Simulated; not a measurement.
We consider chalcopyrite CdSnP₂, described by r²SCAN-D4 (PAW).

Settings: plane-wave cutoff 560 eV, 8×8×8 k mesh, Fermi–Dirac smearing 0.01 eV, scalar-relativistic PAW data made under PBE.

Cell (relaxed at this level):

```cif
data_Cd4P8Sn4
_chemical_formula_sum 'Cd4 Sn4 P8'
_space_group_name_H-M_alt 'I-42d'
_space_group_IT_number 122
_space_group_name_Hall 'I -4 2bw'
_cell_length_a 5.91134
_cell_length_b 5.91134
_cell_length_c 11.55823
_cell_angle_alpha 90.000
_cell_angle_beta 90.000
_cell_angle_gamma 90.000
loop_
_atom_site_label
_atom_site_type_symbol
_atom_site_symmetry_multiplicity
_atom_site_Wyckoff_symbol
_atom_site_fract_x
_atom_site_fract_y
_atom_site_fract_z
_atom_site_occupancy
Cd1 Cd 4 a 0.00000 0.00000 0.00000 1
Sn1 Sn 4 b 0.00000 0.00000 0.50000 1
P1 P 8 d 0.25727 0.25000 0.12500 1
```
(The calculation used a cell of 8 atoms; values per cell refer to that cell.)

Task: Predict the bulk modulus B0, band gap and pressure derivative B′ of the bulk modulus.

Result: 
bulk modulus B0: 67.0 GPa
band gap: 0.84 eV
pressure derivative B′ of the bulk modulus: 4.6

Measured, for comparison: band gap 1.17 eV (temperature not stated, no zero-point or thermal correction, direct or pseudo-direct at Γ; as tabulated in Ghosh et al. (2024), arXiv:2401.16805).

Note: the relaxation could not lower the start's symmetry, so the cell can be a saddle point above a distorted one; the bulk modulus comes from volumes at which shape and atoms were relaxed.

Spin–orbit coupling is not included.

Static lattice: no zero-point or thermal effects.
